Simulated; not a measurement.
# C₃H₃ radical: a ladder of functionals and wavefunction methods

Aim: compute C₃H₃ radical with functionals from several rungs and with coupled cluster, and see how far each lands from CCSD(T) at the basis-set limit for the atomisation energy.

Program: an electronic-structure code, Gaussian basis. Level of theory: functionals in def2-TZVPP, the program's frozen cores in correlated methods. These are calculated values, not measurements.

Plan: LDA (SPW92), PBE-D4, revPBE-D4, BLYP-D4, r2SCAN-D4, B97M-V, PBE0-D4, B3LYP-D4, r2SCANh-D4, r2SCAN0-D4, HSE06-D4, BHLYP-D4, CAM-B3LYP-D4, LC-ωPBE, ωB97X-V, ωB97M-V, B2PLYP, PBE-QIDH; CCSD(T)/def2-SVP; CCSD(T)/def2-TZVPP; MP2/def2-QZVPP; extrapolation to the limit; RPA on PBE.

1 further run of the same task is left out (it didn't finish).

### 1 The geometry

An earlier PBE0-D4 in a triple-zeta def2 set relaxation fixed the geometry.

6 atoms, charge 0, spin multiplicity 2.

Atoms are counted from 1 here; the program's logs count them from 0.

Bond lengths: C1–C2 1.451 Å, C1–C3 1.451 Å, C1–H4 1.090 Å, C2–C3 1.307 Å, C2–H5 1.077 Å, C3–H6 1.077 Å. Angles: C2–C1–C3 53.5°, C2–C1–H4 129.6°, C3–C1–H4 129.6°, C1–C2–C3 63.2°, C1–C2–H5 148.3°, C3–C2–H5 148.5°, C1–C3–C2 63.2°, C1–C3–H6 148.3°, C2–C3–H6 148.5°.

### 2 LDA

This LDA is Slater exchange with PW92 correlation.

Input file in.yaml:

```yaml
crystal:
  periodic: [false, false, false]
  atoms:
    - {symbol: C, position_ang: [-0.672466, -0.511517, -0.389217]}
    - {symbol: C, position_ang: [0.569561, 0.236618, -0.449301]}
    - {symbol: C, position_ang: [0.154522, -0.120709, 0.737447]}
    - {symbol: H, position_ang: [-1.684201, -0.200441, -0.649399]}
    - {symbol: H, position_ang: [1.315407, 0.727750, -1.051882]}
    - {symbol: H, position_ang: [0.317166, -0.131711, 1.802351]}
basis:
  gaussian: {orbitals: def2-TZVPP}
magnetization: {spin_polarized: true, initial_magnetization: 1}
hamiltonian: {xc: lda}
output: {orbitals: {seedname: orbitals}}
```

Launch:

```sh
$ dft run in.yaml --threads 4 --pin off --events-out ev --progress --plain --max-ram 10444MiB
```

Further steps of the session: PBE-D4 (GGA); revPBE-D4 (GGA); BLYP-D4 (GGA); r2SCAN-D4 (meta-GGA); B97M-V (meta-GGA); PBE0-D4 (hybrid); B3LYP-D4 (hybrid); r2SCANh-D4 (hybrid); r2SCAN0-D4 (hybrid); HSE06-D4 (hybrid); BHLYP-D4 (hybrid); CAM-B3LYP-D4 (range-separated); LC-ωPBE (range-separated); ωB97X-V (range-separated); ωB97M-V (range-separated); B2PLYP (double hybrid); PBE-QIDH (double hybrid); CCSD(T) in def2-SVP; CCSD(T) in def2-TZVPP; MP2 in def2-QZVPP; RPA on PBE orbitals.

Before running them: what should the planned runs give, taken together? Wanted: atomisation energy, CCSD(T)/CBS; farthest beyond LDA; mean size of error, GGA; mean size of error, meta-GGA; mean size of error, hybrid; mean size of error, range-separated; mean size of error, double hybrid; gap, smallest and largest; T1 diagnostic.

**Answer**, as computed:

| quantity | value |
| --- | --- |
| atomisation energy, CCSD(T)/CBS | 24.808 eV |
| functionals within 0.124 eV (0.5 %) | r2SCAN0-D4, B2PLYP |
| farthest beyond LDA | PBE-D4 (+1.245 eV) |
| mean size of error, GGA | 0.680 eV |
| mean size of error, meta-GGA | 0.383 eV |
| mean size of error, hybrid | 0.428 eV |
| mean size of error, range-separated | 0.280 eV |
| mean size of error, double hybrid | 0.144 eV |
| gap, smallest and largest | 1.35 eV (LDA (SPW92)), 9.57 eV (LC-ωPBE) |
| T1 diagnostic | 0.0123 |
| triples share of the correlation energy | 4.7 % |

What this shows: LDA overbinds by 4.286 eV (17 %). PBE-D4 is off by +1.245 eV. Double hybrids carry the basis error of their MP2 part in triple zeta, and no dispersion term here, so their miss is partly the set-up's. Taken by rung, double hybrid functionals do best (0.144 eV on average) and GGA ones worst beyond LDA (0.680 eV). The reference freezes the cores and leaves out relativity and excitations past (T), so misses under about 0.124 eV can't be ranked. Hartree-Fock recovers 73 % of the binding; the rest is correlation. CCSD(T) in def2-SVP is off by -0.924 eV, worse than the median functional, from the basis alone. Orbital gaps span 1.4 to 9.6 eV; exact exchange widens them. Against the measured enthalpy of formation, CCSD(T)/CBS is off by +0.109 eV and PBE-D4 by -1.136 eV. Left out at every level are anharmonicity, which would lower the calculated values a little, and the spin-orbit lowering of the C atoms, which would raise them a little; core-valence correlation, missing in the reference, would lower it.

**Sources of the measured values.**

From Active Thermochemical Tables 1.112, for the gas of C3H3 at 298.15 K: enthalpy of formation 486.81 ± 0.88 kJ/mol.

Cost: 23 of the runs behind this (inputs of 6 atoms) took 0.75 to 24 s of wall time each (median 1.8 s), on 4 threads of Arm Neoverse V1. For example: revPBE-D4/def2-TZVPP single point, 0.9 s; BHLYP-D4/def2-TZVPP single point, 1.1 s; LC-wPBE/def2-TZVPP single point, 1.3 s; r2SCANh-D4/def2-TZVPP single point, 2.4 s; wB97M-V/def2-TZVPP single point, 3.4 s; PBE0-D4/def2-TZVP vibrational analysis, 24 s. This isn't a like-for-like benchmark. The hosts were shared, and the program was a development build.
